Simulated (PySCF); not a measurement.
**PF3 (SMILES FP(F)F) at r2SCAN/6-311+G(d,p)**

Aim: the energy change on altering one bond length of PF3 at r2SCAN/6-311+G**, from 2 runs. 

Program for the calculation: PySCF 2.14.0.

3 further runs of the same task are left out: 3 set aside as unsound or not needed. Runs told in other sessions of the task aren't counted.

**Experimental background.**

NIST CCCBDB quotes, for the gas: dipole moment 1.03 D.

How close the calculation comes is told below.

### 1 The molecule

PF3 has 4 atoms, charge 0, and is taken as a singlet. SMILES: `FP(F)F`. Geometry: relaxed at PBE0-D4/def2-TZVP.

Bond lengths: F1–P2 1.572 Å, P2–F3 1.572 Å, P2–F4 1.572 Å. Angles: F1–P2–F3 97.6°, F1–P2–F4 97.6°, F3–P2–F4 97.6°.

### 2 The energy at r2SCAN/6-311+G(d,p)

Contents of calc.py:

```python
from pyscf import gto, dft

mol = gto.M(
    atom='''
F      0.834400    -0.663200     0.874500
P     -0.297500     0.314600     0.392300
F     -1.061900    -0.696500    -0.536900
F      0.525000     1.045200    -0.730000
''',
    basis='6-311+g**',
    verbose=3,
    max_memory=1860,
    spin=0,
    charge=0,
)

myscf = dft.RKS(mol)
myscf.xc = 'r2scan'
myscf.conv_tol = 1e-10
myscf.grids.level = 5
myscf.kernel()
if not myscf.converged:
    myscf = myscf.newton().run(myscf.mo_coeff, myscf.mo_occ)

energy = myscf.e_tot
print('E(%s) = %.9f' % ('R2SCAN', energy))
```

Started as:

```
$ OMP_NUM_THREADS=1 python calc.py
```

Log:

```text
converged SCF energy = -640.919435480435
E(R2SCAN) = -640.919435480
```

Wall time 25 s (1 thread of Arm Neoverse V2, shared host); peak memory 0.53 GiB.

### 3 The distorted shape

Contents of input.py:

```python
from pyscf import gto, dft

system = gto.M(
    atom=[
    ('F', (0.423128, -1.028519, 1.435680)),
    ('P', (-0.708772, -0.050719, 0.953480)),
    ('F', (-1.473172, -1.061819, 0.024280)),
    ('F', (0.525000, 1.045200, -0.730000)),
],
    charge=0,
    max_memory=1860,
    spin=0,
    basis='6-311+g**',
    verbose=3,
)

mf = dft.RKS(system)
mf.xc = 'r2scan'
mf.grids.level = 5
mf.conv_tol = 1e-10
mf.kernel()
if not mf.converged:
    mf = mf.newton().run(mf.mo_coeff, mf.mo_occ)

energy = mf.e_tot
print('Final energy', energy)
```

Started as:

```
$ OMP_NUM_THREADS=1 python input.py
```

Log:

```text
converged SCF energy = -640.829749849416
Final energy -640.8297498494156
```

Wall time 30 s (1 thread of Arm Neoverse V2, shared host); peak memory 0.53 GiB.

### 4 Results

At r2SCAN/6-311+G**:

| quantity | value |
| --- | --- |
| first shape: total energy | -640.91944 Eh |
| first shape: dipole moment | 1.20 D |
| first shape: HOMO energy | -8.33 eV |
| first shape: LUMO energy | -1.13 eV |
| first shape: HOMO–LUMO gap | 7.20 eV |
| distorted shape: total energy | -640.82975 Eh |
| distorted shape: dipole moment | 4.78 D |
| distorted shape: HOMO energy | -7.94 eV |
| distorted shape: LUMO energy | -4.84 eV |
| distorted shape: HOMO–LUMO gap | 3.09 eV |
| energy change with the P2–F4 bond stretched from 1.572 to 2.357 Å | 2.440 eV |

What this shows: With the P2–F4 bond stretched from 1.572 to 2.357 Å the energy rises by 2.44 eV (56 kcal/mol). The first shape isn't relaxed at this level, so the change isn't measured from a minimum. A restricted reference can't describe the breaking bond well at this length. Mulliken charges (first shape) run from -0.19 on F3 to +0.57 on P2; in a basis this large or diffuse they mean little. Experiment gives 1.03 D for the dipole moment (NIST CCCBDB), so the computed value is 0.17 D (17 %) too high. Mulliken charges (distorted shape) run from -0.46 on F4 to +0.64 on P2; in a basis this large or diffuse they mean little.
